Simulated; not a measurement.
We consider rock-salt CaTe, described by LC-ωPBE (PAW).

Numerical settings: plane-wave cutoff 460 eV, 8×8×8 k mesh, Fermi–Dirac smearing 0.01 eV, scalar-relativistic PAW data made under PBE.

Results at a series of volumes:

```tsv
V (Å³/atom)	E − E_lowest (meV/atom)	P (GPa)
30.484	11.20	2.366
31.298	2.53	1.075
32.088	0.00	-0.028
32.890	2.66	-1.016
33.692	9.98	-1.887
```

### Question
Estimate the bulk modulus from the pressures at 31.298 and 32.890 Å³/atom, and compare it with a fit to all energies.

### Answer
B = −V dP/dV. Between V = 31.298 and 32.890 Å³/atom, dP/dV = (-1.016 − (1.075))/(32.890 − 31.298) = -1.31 GPa per Å³/atom; at the midpoint 32.094 Å³/atom this gives B ≈ 42.2 GPa. The third-order Birch–Murnaghan fit gives V0 = 32.067 Å³/atom, B0 = 42.2 GPa, B′ = 4.0, which lies within 1 % of that estimate.

Measured, for comparison: bulk modulus 41.8 GPa (temperature not stated, no zero-point or thermal correction; as tabulated in Roshan et al. (2021), arXiv:2110.13857); equilibrium volume per atom 31.98 Å³/atom (room temperature, no zero-point or thermal correction; as tabulated in Lucero et al. (2012), arXiv:1111.4515). Computed (rounded) less measured: bulk modulus +1.0 %, equilibrium volume per atom +0.3 %.

Spin–orbit coupling is not included.

The computed numbers hold no vibrational or temperature effects.
